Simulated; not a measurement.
**AlPH (quartet): one geometry, many settings at distance Al1–H3 = 4.407 Å**

Aim: run AlPH (quartet) at one geometry under a spread of methods and options, and see what each costs and gives.

Computed with an electronic-structure code, Gaussian basis. Level: the settings change from run to run.

18 further runs of the same task are left out: 14 that didn't finish, 4 set aside as unsound or not needed.

**1. What is computed**

The geometry derives from a PBE0/def2-TZVP stationary point (not a proven minimum). One bond is set to the value named and the two fragments are kept rigid.

3 atoms, charge 0, spin multiplicity 4.

Atoms are counted from 1 here; the program's logs count them from 0.

Bond lengths: Al1–P2 2.386 Å.

**2. CASSCF(7,7)/6-31G**

The input, in.yaml:

```yaml
crystal:
  periodic: [false, false, false]
  atoms:
    - {symbol: Al, position_ang: [0.000000, -0.149794, 1.215189]}
    - {symbol: P, position_ang: [0.000000, 0.008911, -1.165760]}
    - {symbol: H, position_ang: [0.000000, 3.736024, 3.294146]}
basis:
  gaussian: {orbitals: 6-31G, fitting: {mean_field: def2-universal-jkfit}, point_charges: [{charge: 1.00, position_ang: [3.332, -0.980, 0.511]}]}
magnetization: {spin_polarized: false, initial_magnetization: 3}
correlation: {active_space: {window: {electrons: 7, orbitals: 7}}}
scf: {lower_state_search: light}
```

The run is started by

```console
> dft run in.yaml --threads 1 --pin off --events-out ev --progress --plain --max-ram 2393MiB
```

Log:

```text
Functional definition: HF
  name "HF"
  cite "Fock, Z. Phys. 61, 126 (1930) doi:10.1007/BF01340294"
  parent pbe
  exchange = exact_x
  correlation = 0
274 factors; integrals over basis functions are off by at most 2.0e-1 eV
mean field evaluation 1: about -15864.5853 eV, gradient 9.4e0 eV
mean field evaluation 2: about -15864.8540 eV, gradient 9.3e0 eV
mean field evaluation 4: about -15865.6308 eV, gradient 7.5e-1 eV
mean field evaluation 8: about -15865.7501 eV, gradient 4.4e-1 eV
mean field evaluation 16: about -15865.8482 eV, gradient 2.6e-1 eV
mean field evaluation 32: about -15865.5260 eV, gradient 1.1e0 eV
mean field evaluation 64: about -15865.6933 eV, gradient 5.6e-1 eV
mean field -15865.84996310 eV, -583.0592318846 hartree, gradient 2.5e-6 eV, S^2 3.750000; 11 other end points of the search recorded, 0 dependent functions left out
reference -15865.84996310 eV, -583.0592318846 hartree; 16, 13 occupied and 12, 15 virtual orbitals, 274 factors
state -15866.94148435 eV, -583.0993445507 hartree
Total energy: -15866.94148435 eV, -583.0993445507 hartree
```

Run time: 1.8 s. Hardware: 1 thread of Arm Neoverse V2, shared host.

From the report: 441 determinants; active occupations 1.94, 1.88, 1.01, 1.00, 1.00, 0.13, 0.04.

**3. BCCD on ROHF/6-31G***

The input, in.yaml:

```yaml
crystal:
  periodic: [false, false, false]
  atoms:
    - {symbol: Al, position_ang: [0.000000, -0.149794, 1.215189]}
    - {symbol: P, position_ang: [0.000000, 0.008911, -1.165760]}
    - {symbol: H, position_ang: [0.000000, 3.736024, 3.294146]}
basis:
  gaussian: {orbitals: "6-31G*"}
magnetization: {spin_polarized: false, initial_magnetization: 3}
correlation: {method: bccd, electrons: outside_noble_gas}
accuracy: high
output: {forces: true}
```

Same command.

Log:

```text
Functional definition: HF
  name "HF"
  cite "Fock, Z. Phys. 61, 126 (1930) doi:10.1007/BF01340294"
  parent pbe
  exchange = exact_x
  correlation = 0
669 factors; integrals over basis functions are off by at most 4.1e-9 eV
mean field evaluation 1: about -15864.5084 eV, gradient 1.0e1 eV
mean field evaluation 2: about -15864.5205 eV, gradient 1.0e1 eV
mean field evaluation 4: about -15865.6391 eV, gradient 2.2e0 eV
mean field evaluation 8: about -15865.6662 eV, gradient 1.6e0 eV
mean field evaluation 16: about -15865.7286 eV, gradient 5.3e-2 eV
mean field evaluation 32: about -15866.3842 eV, gradient 2.8e-8 eV
mean field evaluation 64: about -15865.7278 eV, gradient 1.2e-5 eV
mean field evaluation 96: about -15861.8363 eV, gradient 6.3e0 eV
mean field evaluation 128: about -15866.1842 eV, gradient 3.8e0 eV
mean field evaluation 160: about -15866.3755 eV, gradient 3.0e-1 eV
mean field evaluation 192: about -15863.8910 eV, gradient 5.5e0 eV
mean field evaluation 224: about -15866.3829 eV, gradient 2.2e-1 eV
mean field evaluation 256: about -15862.1937 eV, gradient 2.5e-1 eV
mean field evaluation 288: about -15865.7281 eV, gradient 4.8e-3 eV
mean field evaluation 320: about -15861.7488 eV, gradient 1.4e0 eV
mean field evaluation 352: about -15861.7645 eV, gradient 1.8e-3 eV
mean field evaluation 384: about -15862.7196 eV, gradient 1.5e-1 eV
mean field evaluation 416: about -15862.4555 eV, gradient 9.0e-1 eV
mean field evaluation 448: about -15862.2681 eV, gradient 4.6e-4 eV
mean field evaluation 480: about -15861.3425 eV, gradient 7.9e0 eV
mean field evaluation 512: about -15865.7281 eV, gradient 9.2e-3 eV
mean field evaluation 544: about -15862.7168 eV, gradient 3.3e-1 eV
mean field evaluation 576: about -15862.7410 eV, gradient 3.4e-3 eV
mean field evaluation 608: about -15862.8844 eV, gradient 8.9e-1 eV
mean field evaluation 640: about -15862.4693 eV, gradient 6.0e-4 eV
mean field evaluation 672: about -15862.4131 eV, gradient 1.2e0 eV
mean field evaluation 704: about -15860.9484 eV, gradient 1.1e1 eV
mean field evaluation 736: about -15865.7281 eV, gradient 1.6e-3 eV
mean field evaluation 768: about -15862.7400 eV, gradient 2.2e-1 eV
mean field evaluation 800: about -15862.2681 eV, gradient 1.2e-2 eV
mean field evaluation 832: about -15861.7646 eV, gradient 1.5e-1 eV
mean field evaluation 864: about -15862.2264 eV, gradient 6.2e0 eV
mean field evaluation 896: about -15862.4627 eV, gradient 5.3e-1 eV
mean field evaluation 928: about -15861.7645 eV, gradient 1.2e-2 eV
mean field evaluation 960: about -15866.3842 eV, gradient 9.6e-3 eV
mean field evaluation 992: about -15862.0725 eV, gradient 2.5e0 eV
mean field evaluation 1024: about -15862.7201 eV, gradient 1.2e-2 eV
mean field evaluation 1056: about -15862.2481 eV, gradient 1.9e-2 eV
mean field evaluation 1088: about -15861.7644 eV, gradient 1.2e-1 eV
mean field evaluation 1120: about -15862.4693 eV, gradient 2.5e-3 eV
mean field evaluation 1152: about -15862.4482 eV, gradient 1.8e-1 eV
mean field evaluation 1184: about -15865.7120 eV, gradient 1.1e-1 eV
mean field -15866.38419219 eV, -583.0788644415 hartree, gradient 2.9e-8 eV, S^2 3.750000; 15 other end points of the search recorded, 0 dependent functions left out
mean field evaluation 1216: about -15864.9482 eV, gradient 5.6e0 eV
mean field evaluation 1248: about -15866.3608 eV, gradient 1.0e0 eV
mean field evaluation 1280: about -15866.5178 eV, gradient 3.9e-2 eV
mean field evaluation 1312: about -15866.1247 eV, gradient 2.0e0 eV
mean field evaluation 1344: about -15866.4711 eV, gradient 1.5e0 eV
mean field evaluation 1376: about -15866.4682 eV, gradient 9.8e-1 eV
determinant -15866.38419219 eV, -583.0788644415 hartree, with singles and doubles -15870.26605685 eV, -583.2215203365 hartree
determinant -15865.72812619 eV, -583.0547544607 hartree, with singles and doubles -15869.94721998 eV, -583.2098032976 hartree
determinant -15865.72778872 eV, -583.0547420589 hartree, with singles and doubles -15869.94735342 eV, -583.2098082014 hartree
determinant -15862.91683930 eV, -582.9514415730 hartree, with singles and doubles -15866.59936386 eV, -583.0867718546 hartree
determinant -15862.89564359 eV, -582.9506626450 hartree, with singles and doubles -15866.57753303 eV, -583.0859695865 hartree
determinant -15866.38419219 eV, -583.0788644415 hartree, with singles and doubles -15870.26603092 eV, -583.2215193836 hartree
determinant -15865.72812619 eV, -583.0547544607 hartree, with singles and doubles -15869.94854261 eV, -583.2098519033 hartree
determinant -15865.72778872 eV, -583.0547420589 hartree, with singles and doubles -15869.94866495 eV, -583.2098563993 hartree
10 core orbitals not correlated: weight in the atoms' cores, before any rotation towards them, 1.000 or more for the frozen orbitals, at most 0.000 for the correlated occupied ones
reference -15866.38419219 eV, -583.0788644415 hartree; 6, 3 occupied and 24, 27 virtual orbitals, 669 factors
second order -2.98096564 eV of doubles, -0.07316068 eV of singles
cycle   1  -3.88149074 eV  change    3.5e-4 eV  update   5.0e-3
cycle   2  -3.87938292 eV  change    2.1e-3 eV  update   1.4e-3
cycle   3  -3.87846614 eV  change    9.2e-4 eV  update   7.4e-4
cycle   4  -3.87841571 eV  change    5.0e-5 eV  update   3.0e-4
cycle   5  -3.87848699 eV  change   -7.1e-5 eV  update   1.3e-4
cycle   6  -3.87849968 eV  change   -1.3e-5 eV  update   4.8e-5
cycle   7  -3.87850243 eV  change   -2.7e-6 eV  update   2.2e-5
cycle   8  -3.87850066 eV  change    1.8e-6 eV  update   1.3e-5
cycle   9  -3.87849777 eV  change    2.9e-6 eV  update   9.1e-6
cycle  10  -3.87849680 eV  change    9.7e-7 eV  update   7.0e-6
cycle  11  -3.87849750 eV  change   -7.0e-7 eV  update   5.8e-6
cycle  12  -3.87849807 eV  change   -5.7e-7 eV  update   5.0e-6
cycle  13  -3.87849871 eV  change   -6.4e-7 eV  update   4.2e-6
cycle  14  -3.87849864 eV  change    7.2e-8 eV  update   3.4e-6
cycle  15  -3.87849808 eV  change    5.6e-7 eV  update   2.2e-6
cycle  16  -3.87849805 eV  change    2.6e-8 eV  update   1.0e-6
cycle  17  -3.87849808 eV  change   -2.9e-8 eV  update   4.8e-7
cycle  18  -3.87849805 eV  change    3.1e-8 eV  update   2.9e-7
cycle  19  -3.87849795 eV  change    9.6e-8 eV  update   2.0e-7
cycle  20  -3.87849796 eV  change   -8.5e-9 eV  update   1.4e-7
cycle  21  -3.87849795 eV  change    7.9e-9 eV  update   1.0e-7
cycle  22  -3.87849797 eV  change   -1.5e-8 eV  update   7.2e-8
cycle  23  -3.87849797 eV  change   -3.7e-9 eV  update   5.3e-8
cycle  24  -3.87849798 eV  change   -5.0e-9 eV  update   4.1e-8
cycle  25  -3.87849797 eV  change    5.8e-9 eV  update   3.2e-8
cycle  26  -3.87849797 eV  change  -9.8e-10 eV  update   2.7e-8
cycle  27  -3.87849789 eV  change    8.1e-8 eV  update   8.1e-8
cycle  28  -3.87849789 eV  change    4.2e-9 eV  update   3.3e-8
cycle  29  -3.87849790 eV  change   -6.4e-9 eV  update   1.4e-8
cycle  30  -3.87849790 eV  change   -2.9e-9 eV  update   7.3e-9
cycle  31  -3.87849790 eV  change   4.8e-10 eV  update   3.8e-9
cycle  32  -3.87849790 eV  change   1.4e-10 eV  update   2.2e-9
cycle  33  -3.87849790 eV  change  -1.4e-10 eV  update   1.3e-9
cycle  34  -3.87849790 eV  change  -5.7e-11 eV  update  9.4e-10
the calculation of the forces begins
Total energy: -15870.26269009 eV, -583.2213966103 hartree
Atom 0 at     0.000000    -0.149794     1.215189 Å, force    -0.000000    -0.020047     0.276182 eV/Å
Atom 1 at     0.000000     0.008911    -1.165760 Å, force     0.000000     0.019115    -0.276251 eV/Å
Atom 2 at     0.000000     3.736024     3.294146 Å, force     0.000000     0.000932     0.000069 eV/Å
Dipole moment:    -0.000000    -0.011218     0.232425 e Å
```

Wall time 11 s (1 thread of Arm Neoverse V2, shared host).

From the report: correlation -3.8785 eV; largest double amplitude 0.06.

**4. CASSCF(3,7)/6-31G**

in.yaml: that of step 3 with these lines changed.

```diff
@@ -7,5 +7,5 @@
 basis:
-  gaussian: {orbitals: "6-31G*"}
+  gaussian: {orbitals: 6-31G}
 magnetization: {spin_polarized: false, initial_magnetization: 3}
-correlation: {method: bccd, electrons: outside_noble_gas}
+correlation: {active_space: {window: {electrons: 3, orbitals: 7}}}
 accuracy: high
```

The command is unchanged.

Log:

```text
Functional definition: HF
  name "HF"
  cite "Fock, Z. Phys. 61, 126 (1930) doi:10.1007/BF01340294"
  parent pbe
  exchange = exact_x
  correlation = 0
560 factors; integrals over basis functions are off by at most 4.6e-9 eV
mean field evaluation 1: about -15863.9626 eV, gradient 9.9e0 eV
mean field evaluation 2: about -15863.9655 eV, gradient 9.9e0 eV
mean field evaluation 4: about -15865.1507 eV, gradient 2.0e0 eV
mean field evaluation 8: about -15865.2287 eV, gradient 3.6e-1 eV
mean field evaluation 16: about -15865.2405 eV, gradient 1.8e-2 eV
mean field evaluation 32: about -15861.6764 eV, gradient 7.6e-1 eV
mean field evaluation 64: about -15860.3698 eV, gradient 1.2e1 eV
mean field evaluation 96: about -15865.7605 eV, gradient 1.6e-1 eV
mean field evaluation 128: about -15865.1852 eV, gradient 1.2e0 eV
mean field evaluation 160: about -15865.2405 eV, gradient 1.6e-5 eV
mean field -15865.76150399 eV, -583.0559810723 hartree, gradient 2.4e-8 eV, S^2 3.750000; 13 other end points of the search recorded, 0 dependent functions left out
reference -15865.76150399 eV, -583.0559810723 hartree; 16, 13 occupied and 12, 15 virtual orbitals, 560 factors
state -15865.81320563 eV, -583.0578810725 hartree
the calculation of the forces begins
Total energy: -15865.81320563 eV, -583.0578810725 hartree
Atom 0 at     0.000000    -0.149794     1.215189 Å, force     0.000000    -0.089109     1.270140 eV/Å
Atom 1 at     0.000000     0.008911    -1.165760 Å, force    -0.000000     0.086012    -1.271006 eV/Å
Atom 2 at     0.000000     3.736024     3.294146 Å, force    -0.000000     0.003097     0.000866 eV/Å
Dipole moment:     0.000000    -0.017437     0.366755 e Å
```

Run time: 7.5 s. Hardware: 1 thread of Arm Neoverse V2, shared host.

From the report: 35 determinants; active occupations 1.00, 1.00, 1.00, 0.00, 0.00, 0.00, 0.00.

**5. BCCD/6-31G**

in.yaml: that of step 4 with these lines changed.

```diff
@@ -9,4 +9,4 @@
 magnetization: {spin_polarized: false, initial_magnetization: 3}
-correlation: {active_space: {window: {electrons: 3, orbitals: 7}}}
-accuracy: high
-output: {forces: true}
+hamiltonian: {xc: {name: B3LYP}}
+correlation: {method: bccd, electrons: outside_noble_gas}
+scf: {omitted_lower_state_checks: [cluster_reference]}
```

Launched as before.

Log:

```text
Functional definition: B3LYP
  name "B3LYP"
  cite "Stephens, Devlin, Chabalowski & Frisch, J. Phys. Chem. 98, 11623 (1994) doi:10.1021/j100096a001"
  cite "Becke, Phys. Rev. A 38, 3098 (1988) doi:10.1103/PhysRevA.38.3098"
  cite "Lee, Yang & Parr, Phys. Rev. B 37, 785 (1988) doi:10.1103/PhysRevB.37.785"
  cite "Vosko, Wilk & Nusair, Can. J. Phys. 58, 1200 (1980) doi:10.1139/p80-159"
  parameter a0 = 0.2
  parameter ax = 0.72
  parameter ac = 0.81
  exchange = (1 - a0 - ax)*slater_x + ax*b88_x + a0*exact_x
  correlation = (1 - ac)*vwn_rpa_c + ac*lyp_c
these checks for a lower state are left out or cut short: cluster_reference
311 factors; integrals over basis functions are off by at most 1.1e-4 eV
mean field evaluation 1: about -15894.3076 eV, gradient 1.7e1 eV
mean field evaluation 2: about -15894.3064 eV, gradient 1.7e1 eV
mean field evaluation 4: about -15895.9218 eV, gradient 7.2e0 eV
mean field evaluation 8: about -15896.4203 eV, gradient 1.0e0 eV
mean field evaluation 16: about -15896.4618 eV, gradient 4.3e-2 eV
mean field evaluation 32: about -15896.5055 eV, gradient 5.1e-7 eV
mean field evaluation 64: about -15896.5055 eV, gradient 1.0e-6 eV
mean field evaluation 96: about -15896.5048 eV, gradient 1.5e-1 eV
mean field evaluation 128: about -15896.5055 eV, gradient 2.1e-2 eV
mean field evaluation 160: about -15887.0985 eV, gradient 1.3e1 eV
mean field -15896.50551923 eV, -584.1858027931 hartree, gradient 4.5e-8 eV, S^2 3.750000; 11 other end points of the search recorded, 0 dependent functions left out
10 core orbitals not correlated: weight in the atoms' cores, before any rotation towards them, 1.000 or more for the frozen orbitals, at most 0.000 for the correlated occupied ones
reference -15865.51189345 eV, -583.0468080539 hartree; 6, 3 occupied and 12, 15 virtual orbitals, 311 factors
second order -1.43665287 eV of doubles, -0.15139647 eV of singles
cycle   1  -1.88655586 eV  change   -3.0e-1 eV  update   7.3e-2
cycle   2  -2.04400241 eV  change   -1.6e-1 eV  update   3.1e-2
cycle   3  -2.08591593 eV  change   -4.2e-2 eV  update   1.2e-2
cycle   4  -2.08493899 eV  change    9.8e-4 eV  update   4.2e-3
cycle   5  -2.08582439 eV  change   -8.9e-4 eV  update   1.8e-3
cycle   6  -2.08575419 eV  change    7.0e-5 eV  update   9.3e-4
cycle   7  -2.08576949 eV  change   -1.5e-5 eV  update   5.0e-4
cycle   8  -2.08597552 eV  change   -2.1e-4 eV  update   2.6e-4
cycle   9  -2.08595125 eV  change    2.4e-5 eV  update   1.5e-4
cycle  10  -2.08594897 eV  change    2.3e-6 eV  update   1.0e-4
cycle  11  -2.08594647 eV  change    2.5e-6 eV  update   7.9e-5
cycle  12  -2.08596307 eV  change   -1.7e-5 eV  update   5.9e-5
cycle  13  -2.08595453 eV  change    8.5e-6 eV  update   4.6e-5
cycle  14  -2.08594148 eV  change    1.3e-5 eV  update   4.1e-5
cycle  15  -2.08593977 eV  change    1.7e-6 eV  update   3.8e-5
cycle  16  -2.08594465 eV  change   -4.9e-6 eV  update   3.7e-5
cycle  17  -2.08594884 eV  change   -4.2e-6 eV  update   3.7e-5
cycle  18  -2.08595082 eV  change   -2.0e-6 eV  update   3.7e-5
cycle  19  -2.08595110 eV  change   -2.7e-7 eV  update   3.6e-5
cycle  20  -2.08595428 eV  change   -3.2e-6 eV  update   3.6e-5
cycle  21  -2.08595916 eV  change   -4.9e-6 eV  update   3.6e-5
cycle  22  -2.08596926 eV  change   -1.0e-5 eV  update   3.5e-5
cycle  23  -2.08600235 eV  change   -3.3e-5 eV  update   3.2e-5
cycle  24  -2.08603057 eV  change   -2.8e-5 eV  update   2.6e-5
cycle  25  -2.08604622 eV  change   -1.6e-5 eV  update   1.9e-5
cycle  26  -2.08604827 eV  change   -2.1e-6 eV  update   1.3e-5
cycle  27  -2.08603244 eV  change    1.6e-5 eV  update   8.6e-6
cycle  28  -2.08604130 eV  change   -8.9e-6 eV  update   5.8e-6
Total energy: -15867.59793475 eV, -583.1234686579 hartree
Checks for a lower state left out: cluster_reference
```

Wall time 8.5 s (1 thread of Arm Neoverse V2, shared host).

From the report: correlation -2.0860 eV; largest double amplitude 0.06.

[end of part 1 of 2]
